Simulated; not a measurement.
# AlH₄ (quartet): wave-function methods side by side, cc-pVDZ, part 2 of 2

Gaussian basis; cc-pVDZ, core rule «outside noble gas», up to 5 orbitals frozen. The steps go on from the part before.

## Step 11: CCSDTQ on UHF

The input, in.yaml:

```yaml
crystal:
  periodic: [false, false, false]
  atoms:
    - {symbol: Al, position_ang: [-0.059867, 0.000147, -0.132768]}
    - {symbol: H, position_ang: [0.448722, 0.001802, 1.985772]}
    - {symbol: H, position_ang: [-0.317066, -0.008906, 1.956389]}
    - {symbol: H, position_ang: [0.733301, 1.383310, -0.188797]}
    - {symbol: H, position_ang: [0.737612, -1.380129, -0.199290]}
basis:
  gaussian: {orbitals: cc-pVDZ}
magnetization: {spin_polarized: true, initial_magnetization: 3}
correlation: {method: ccsdtq, electrons: outside_noble_gas}
```

On the command line:

```sh
$ dft run in.yaml --threads 5 --pin off --events-out ev --progress --plain --max-ram 130560MiB --backend cuda --devices 0, --max-vram 75GiB
```

Standard output (excerpt; [...] marks lines left out):

```text
Functional definition: HF
  name "HF"
  cite "Fock, Z. Phys. 61, 126 (1930) doi:10.1007/BF01340294"
  parent pbe
[...]
704 factors; integrals over basis functions are off by at most 2.1e-7 eV
[...]
mean field -6638.09117214 eV, -243.9453511162 hartree, gradient 2.8e-6 eV, S^2 3.773124; 10 other end points of the search recorded, 0 dependent functions left out
determinant -6638.09117214 eV, -243.9453511162 hartree, with singles and doubles -6640.97662141 eV, -244.0513894213 hartree
determinant -6638.08957406 eV, -243.9452923881 hartree, with singles and doubles -6640.97685515 eV, -244.0513980109 hartree
determinant -6638.06272191 eV, -243.9443055896 hartree, with singles and doubles -6641.00746119 eV, -244.0525227623 hartree
determinant -6635.99167496 eV, -243.8681960180 hartree, with singles and doubles -6638.90200651 eV, -243.9751487299 hartree
[...]
determinant -6635.76923975 eV, -243.8600216750 hartree, with singles and doubles -6639.21065353 eV, -243.9864912985 hartree
determinant -6638.09117214 eV, -243.9453511162 hartree, with singles and doubles -6640.98212375 eV, -244.0515916286 hartree
determinant -6638.08957406 eV, -243.9452923881 hartree, with singles and doubles -6640.98232698 eV, -244.0515990971 hartree
determinant -6638.06272191 eV, -243.9443055896 hartree, with singles and doubles -6641.01094329 eV, -244.0526507269 hartree
5 core orbitals not correlated: weight in the atoms' cores, before any rotation towards them, 1.000 or more for the frozen orbitals, at most 0.000 for the correlated occupied ones
reference -6638.06272191 eV, -243.9443055896 hartree; 5, 2 occupied and 28, 31 virtual orbitals, 704 factors
second order -2.10911341 eV of doubles, -0.00000000 eV of singles
cycle   1  -2.57144317 eV  change   -5.4e-1 eV  update   7.5e-2
[...]
cycle  19  -3.03807575 eV  change    5.7e-8 eV  update   5.2e-7
WARN: these amplitudes may be one of several solutions (largest doubles amplitude 0.12, level shift 1.01 eV)
Total energy: -6641.10079766 eV, -244.0559528143 hartree
```

It took 7.5 s on 1 × H100 with 5 threads of AMD EPYC 7R13, shared host; peak host memory 0.88 GiB.

From the report: ⟨S²⟩ of the determinant 3.803 (pure quartet: 3.75); correlation -3.0381 eV; T1 0.032; largest double amplitude 0.12. The report flags that the cluster equations may have other roots.

## Step 12: CASSCF and MRCISD+Q, 7 electrons in 8 orbitals

in.yaml, as its differences from that of step 11:

```diff
@@ -10,3 +10,3 @@
   gaussian: {orbitals: cc-pVDZ}
-magnetization: {spin_polarized: true, initial_magnetization: 3}
-correlation: {method: ccsdtq, electrons: outside_noble_gas}
+magnetization: {spin_polarized: false, initial_magnetization: 3}
+correlation: {method: fic_mrcisd_q, electrons: outside_noble_gas, active_space: {window: {electrons: 7, orbitals: 8}, shells: [{species: Al, l: s, shell: 3}, {species: Al, l: p, shell: 3}, {species: H, l: s, shell: 1}]}}
```

On the command line:

```sh
$ dft run in.yaml --threads 1 --pin off --events-out ev --progress --plain --max-ram 3956MiB --backend cpu
```

Standard output (excerpt; [...] marks lines left out):

```text
Functional definition: HF
  name "HF"
  cite "Fock, Z. Phys. 61, 126 (1930) doi:10.1007/BF01340294"
  parent pbe
[...]
704 factors; integrals over basis functions are off by at most 2.1e-7 eV
[...]
mean field -6638.01301371 eV, -243.9424788472 hartree, gradient 2.7e-6 eV, S^2 3.750000; 1 other end points of the search recorded, 0 dependent functions left out
reference -6638.01301371 eV, -243.9424788472 hartree; 10, 7 occupied and 28, 31 virtual orbitals, 704 factors
state -6639.36712590 eV, -243.9922415520 hartree
contracted CI cycle   1: correlation 0.00000000 eV, 0.0000000000 hartree, residual 9.25e0 eV
contracted CI cycle   2: correlation -1.57055481 eV, -0.0577168248 hartree, residual 1.89e0 eV
contracted CI cycle   3: correlation -1.64097723 eV, -0.0603048008 hartree, residual 4.90e-1 eV
contracted CI cycle   4: correlation -1.64562047 eV, -0.0604754369 hartree, residual 1.39e-1 eV
contracted CI cycle   5: correlation -1.64601998 eV, -0.0604901187 hartree, residual 4.30e-2 eV
contracted CI cycle   6: correlation -1.64605779 eV, -0.0604915079 hartree, residual 1.22e-2 eV
contracted CI cycle   7: correlation -1.64606068 eV, -0.0604916141 hartree, residual 3.97e-3 eV
contracted CI cycle   8: correlation -1.64606099 eV, -0.0604916257 hartree, residual 1.35e-3 eV
contracted CI cycle   9: correlation -1.64606103 eV, -0.0604916270 hartree, residual 4.63e-4 eV
state -6639.36712590 eV, -243.9922415520 hartree; corrected -6641.08893386 eV, -244.0555168277 hartree
Total energy: -6641.08893386 eV, -244.0555168277 hartree
Checks for a lower state left out: starts, orbital_swaps
```

Run time: 3.5 s. Hardware: 1 thread of AMD EPYC 7R13, shared host; peak memory 0.32 GiB.

From the report: 1,568 determinants; active occupations 1.98, 1.93, 1.02, 1.00, 0.98, 0.04, 0.03, 0.02.

## Step 13: CASSCF and MRCISD+Q(relaxed), 7 electrons in 8 orbitals

in.yaml, as its differences from that of step 12:

```diff
@@ -11,2 +11,2 @@
 magnetization: {spin_polarized: false, initial_magnetization: 3}
-correlation: {method: fic_mrcisd_q, electrons: outside_noble_gas, active_space: {window: {electrons: 7, orbitals: 8}, shells: [{species: Al, l: s, shell: 3}, {species: Al, l: p, shell: 3}, {species: H, l: s, shell: 1}]}}
+correlation: {method: fic_mrcisd_q_relaxed, electrons: outside_noble_gas, active_space: {window: {electrons: 7, orbitals: 8}, shells: [{species: Al, l: s, shell: 3}, {species: Al, l: p, shell: 3}, {species: H, l: s, shell: 1}]}}
```

The command is unchanged.

Standard output (excerpt; [...] marks lines left out):

```text
Functional definition: HF
  name "HF"
  cite "Fock, Z. Phys. 61, 126 (1930) doi:10.1007/BF01340294"
  parent pbe
[...]
704 factors; integrals over basis functions are off by at most 2.1e-7 eV
[...]
mean field -6638.01301371 eV, -243.9424788472 hartree, gradient 2.7e-6 eV, S^2 3.750000; 1 other end points of the search recorded, 0 dependent functions left out
reference -6638.01301371 eV, -243.9424788472 hartree; 10, 7 occupied and 28, 31 virtual orbitals, 704 factors
state -6639.36712590 eV, -243.9922415520 hartree
contracted CI cycle   1: correlation -0.00000000 eV, -0.0000000000 hartree, residual 9.25e0 eV
contracted CI cycle   2: correlation -1.57055481 eV, -0.0577168248 hartree, residual 2.06e0 eV
contracted CI cycle   3: correlation -1.65525519 eV, -0.0608295061 hartree, residual 7.74e-1 eV
contracted CI cycle   4: correlation -1.66815466 eV, -0.0613035530 hartree, residual 3.29e-1 eV
contracted CI cycle   5: correlation -1.67046673 eV, -0.0613885199 hartree, residual 1.42e-1 eV
contracted CI cycle   6: correlation -1.67097144 eV, -0.0614070679 hartree, residual 7.20e-2 eV
contracted CI cycle   7: correlation -1.67108925 eV, -0.0614113972 hartree, residual 3.33e-2 eV
contracted CI cycle   8: correlation -1.67112098 eV, -0.0614125633 hartree, residual 1.91e-2 eV
contracted CI cycle   9: correlation -1.67113208 eV, -0.0614129713 hartree, residual 1.29e-2 eV
contracted CI cycle  10: correlation -1.67113615 eV, -0.0614131208 hartree, residual 6.51e-3 eV
contracted CI cycle  11: correlation -1.67113731 eV, -0.0614131634 hartree, residual 3.69e-3 eV
contracted CI cycle  12: correlation -1.67113766 eV, -0.0614131764 hartree, residual 2.04e-3 eV
contracted CI cycle  13: correlation -1.67113777 eV, -0.0614131803 hartree, residual 1.17e-3 eV
state -6639.36712590 eV, -243.9922415520 hartree; corrected -6641.11792051 eV, -244.0565820672 hartree
Total energy: -6641.11792051 eV, -244.0565820672 hartree
Checks for a lower state left out: starts, orbital_swaps
```

Wall time 4.1 s (1 thread of AMD EPYC 7R13, shared host); peak memory 0.32 GiB.

From the report: 1,568 determinants; active occupations 1.98, 1.93, 1.02, 1.00, 0.98, 0.04, 0.03, 0.02.

## Step 14: CASSCF and NEVPT2, 7 electrons in 8 orbitals

in.yaml, as its differences from that of step 13:

```diff
@@ -11,2 +11,2 @@
 magnetization: {spin_polarized: false, initial_magnetization: 3}
-correlation: {method: fic_mrcisd_q_relaxed, electrons: outside_noble_gas, active_space: {window: {electrons: 7, orbitals: 8}, shells: [{species: Al, l: s, shell: 3}, {species: Al, l: p, shell: 3}, {species: H, l: s, shell: 1}]}}
+correlation: {method: sc_nevpt2, electrons: outside_noble_gas, active_space: {window: {electrons: 7, orbitals: 8}, shells: [{species: Al, l: s, shell: 3}, {species: Al, l: p, shell: 3}, {species: H, l: s, shell: 1}]}}
```

The command is unchanged.

Standard output:

```text
Functional definition: HF
  name "HF"
  cite "Fock, Z. Phys. 61, 126 (1930) doi:10.1007/BF01340294"
  parent pbe
  exchange = exact_x
  correlation = 0
704 factors; integrals over basis functions are off by at most 2.1e-7 eV
mean field evaluation 1: about -6636.7915 eV, gradient 9.4e0 eV
mean field evaluation 2: about -6636.7937 eV, gradient 9.4e0 eV
mean field evaluation 4: about -6637.7517 eV, gradient 5.1e-1 eV
mean field evaluation 8: about -6637.7570 eV, gradient 2.3e-2 eV
mean field evaluation 16: about -6638.0130 eV, gradient 4.3e-2 eV
mean field -6638.01301371 eV, -243.9424788472 hartree, gradient 2.7e-6 eV, S^2 3.750000; 1 other end points of the search recorded, 0 dependent functions left out
reference -6638.01301371 eV, -243.9424788472 hartree; 10, 7 occupied and 28, 31 virtual orbitals, 704 factors
state -6639.36712590 eV, -243.9922415520 hartree
state -6639.36712590 eV, -243.9922415520 hartree; corrected -6640.52237549 eV, -244.0346961916 hartree
Total energy: -6640.52237549 eV, -244.0346961916 hartree
Checks for a lower state left out: starts, orbital_swaps
```

Run time: 1.8 s. Hardware: 1 thread of AMD EPYC 7R13, shared host.

From the report: 1,568 determinants; active occupations 1.98, 1.93, 1.02, 1.00, 0.98, 0.04, 0.03, 0.02.

## Step 15: Full CI

in.yaml, as its differences from that of step 14:

```diff
@@ -11,2 +11,2 @@
 magnetization: {spin_polarized: false, initial_magnetization: 3}
-correlation: {method: sc_nevpt2, electrons: outside_noble_gas, active_space: {window: {electrons: 7, orbitals: 8}, shells: [{species: Al, l: s, shell: 3}, {species: Al, l: p, shell: 3}, {species: H, l: s, shell: 1}]}}
+correlation: {method: fci, electrons: outside_noble_gas}
```

On the command line:

```sh
$ dft run in.yaml --threads 5 --pin off --events-out ev --progress --plain --max-ram 130560MiB --backend cuda --devices 0, --max-vram 75GiB
```

Standard output:

```text
Functional definition: HF
  name "HF"
  cite "Fock, Z. Phys. 61, 126 (1930) doi:10.1007/BF01340294"
  parent pbe
  exchange = exact_x
  correlation = 0
704 factors; integrals over basis functions are off by at most 2.1e-7 eV
mean field evaluation 1: about -6636.7915 eV, gradient 9.4e0 eV
mean field evaluation 2: about -6636.7937 eV, gradient 9.4e0 eV
mean field evaluation 4: about -6637.7518 eV, gradient 5.1e-1 eV
mean field evaluation 8: about -6637.7570 eV, gradient 2.3e-2 eV
mean field evaluation 16: about -6638.0130 eV, gradient 4.3e-2 eV
mean field -6638.01301371 eV, -243.9424788472 hartree, gradient 2.7e-6 eV, S^2 3.750000; 1 other end points of the search recorded, 0 dependent functions left out
mean field evaluation 32: about -6638.0327 eV, gradient 9.7e-1 eV
5 core orbitals not correlated: weight in the atoms' cores, before any rotation towards them, 1.000 or more for the frozen orbitals, at most 0.000 for the correlated occupied ones
reference -6638.01301371 eV, -243.9424788472 hartree; 5, 2 occupied and 28, 31 virtual orbitals, 704 factors
state -6641.09989068 eV, -244.0559194832 hartree
Total energy: -6641.09989068 eV, -244.0559194832 hartree
```

Wall time 21 s (1 × H100 with 5 threads of AMD EPYC 7R13, shared host); peak host memory 1.6 GiB.

From the report: 125,313,408 determinants, symmetry A.

## Step 16: How many determinants matter

Natural occupations of the FCI state about the gap (report; correlated orbitals 1 to 10): 1.962, 1.904, 1.024, 0.977, 0.973, 0.036, 0.030, 0.022, 0.017, 0.008. The count of effectively unpaired electrons, Σ n²(2 − n)², is 3.05; a single determinant of this spin has 3.

## Step 17: Misses and costs

The yardstick is full CI for this spin, exact in this basis with these frozen cores. Rows without a time come out of other runs: HF, MP2 and CCSD of CCSD(T), CCSDT of CCSDT(Q), CASSCF and MRCISD of the multireference runs. The times of RCCSD(T), UCCSD(T) include forces.

Differences are taken before rounding.

```csv
method,energy from the lowest RHF (meV),from FCI (meV),time
UHF,-78.2,+3008.8,0.49 s
RMP2,-2224.5,+862.4,
UMP2,-2158.8,+928.1,
CISD,-2778.4,+308.5,1.1 s
RCCSD,-2990.2,+96.7,
UCCSD,-2998.0,+89.0,
RCCSD(T),-3060.5,+26.4,4 s
UCCSD(T),-3062.7,+24.2,3.4 s
BCCD(T),-3059.8,+27.1,2.6 s
RCCSDT,-3083.7,+3.3,
UCCSDT,-3084.3,+2.6,
CISDTQ,-3083.2,+3.7,7 s (GPU)
RCCSDT(Q),-3086.6,+0.4,13 s
UCCSDT(Q),-3086.9,+0.1,8.5 s
RCCSDTQ,-3087.6,-0.6,10 s (GPU)
UCCSDTQ,-3087.8,-0.9,7.5 s (GPU)
CASSCF valence,-1354.2,+1732.8,
NEVPT2 valence,-2509.4,+577.5,1.8 s
MRCISD valence,-3000.2,+86.7,
MRCISD+Q valence,-3076.0,+11.0,3.5 s
MRCISD+Q(relaxed) valence,-3105.0,-18.0,4.1 s
FCI,-3086.9,0,21 s (GPU)
```

Some runs used a GPU and others CPU threads alone; cost is compared among the CPU runs only.

Among the levels timed on like hardware, those that no quicker one beats, quickest first: UHF (0.49 s, +3008.8 meV); CISD (1.1 s, +308.5 meV); BCCD(T) (2.6 s, +27.1 meV); UCCSD(T) (3.4 s, +24.2 meV); MRCISD+Q valence (3.5 s, +11.0 meV); UCCSDT(Q) (8.5 s, +0.1 meV).

Left out of the table: RHF (another determinant or state than the rows shown).

The program flags RCCSD(T), UCCSD(T), BCCD(T), RCCSDT(Q), UCCSDT(Q), RCCSDTQ, UCCSDTQ as in doubt (see the logs), so those rows may rest on another solution; read them beside their warnings.

## Step 18: Outcome

The summary covers parts 1 to 2.

| quantity | value |
| --- | --- |
| FCI below the RHF energy | -3.0869 eV |
| RMP2 from FCI | +862.4 meV |
| UMP2 from FCI | +928.1 meV |
| RCCSD from FCI | +96.7 meV |
| RCCSD(T) from FCI | +26.4 meV |
| UCCSD(T) from FCI | +24.2 meV |
| RCCSDT(Q) from FCI | +0.4 meV |
| UCCSDT(Q) from FCI | +0.1 meV |
| NEVPT2 valence from FCI | +577.5 meV |
| MRCISD+Q valence from FCI | +11.0 meV |
| MRCISD+Q(relaxed) valence from FCI | -18.0 meV |
| levels within 1 kcal/mol (43 meV) | RCCSD(T), UCCSD(T), BCCD(T), RCCSDT, UCCSDT, CISDTQ, RCCSDT(Q), UCCSDT(Q), RCCSDTQ, UCCSDTQ, MRCISD+Q valence, MRCISD+Q(relaxed) valence |
| T1 diagnostic | 0.028 |
| effectively unpaired electrons | 3.05 |

**Reading.** RCCSD(T) lands +26.4 meV from the yardstick (0.9 % of the correlation energy). MRCISD+Q(relaxed) valence falls below full CI: the +Q correction isn't variational, and the cores differ from full CI's. One determinant dominates. Of the multireference levels listed MRCISD+Q valence comes nearest in total energy (+11.0 meV), which doesn't show that its space is the better one. Coupled cluster took another determinant than the lowest Hartree-Fock one. These misses are within one basis, not against nature; the frozen cores of restricted and unrestricted runs differ, which can shift their rows.

UCCSDT(Q) reaches 0.1 meV from the reference in 8.5 s; the quickest level in the cost chart, UHF, takes 0.49 s and misses by 3008.8 meV.
